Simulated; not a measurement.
Results of r²SCAN-D4 (PAW) for rock-salt BaSe.

Numerical settings: plane-wave cutoff 560 eV, 10×10×10 k mesh, Fermi–Dirac smearing 0.01 eV, scalar-relativistic PAW data made under PBE.

The cell is scaled about its equilibrium volume:

| V (Å³/atom) | P (GPa) | direct gap at Γ (eV) | smallest gap on the k mesh (eV) |
|---|---|---|---|
| 34.195 | 2.81 | 4.027 | 2.270 |
| 34.923 | 1.77 | 3.921 | 2.308 |
| 35.650 | 0.84 | 3.819 | 2.342 |
| 36.378 | 0.00 | 3.722 | 2.374 |
| 37.105 | -0.75 | 3.629 | 2.403 |
| 37.833 | -1.42 | 3.539 | 2.429 |
| 38.561 | -2.03 | 3.454 | 2.453 |

The fundamental gap (2.37 eV at the equilibrium volume, with added k points) lies elsewhere than Γ–Γ.

Measured, for comparison: band gap 3.42 eV (2 K, zero-point motion not removed, indirect Γ–X, single crystal, as cited; as tabulated in Sobolev et al. (2017), doi:10.1007/s10812-017-0427-1).

Spin–orbit coupling is not included.

The program is a quantum-chemistry and plane-wave code.
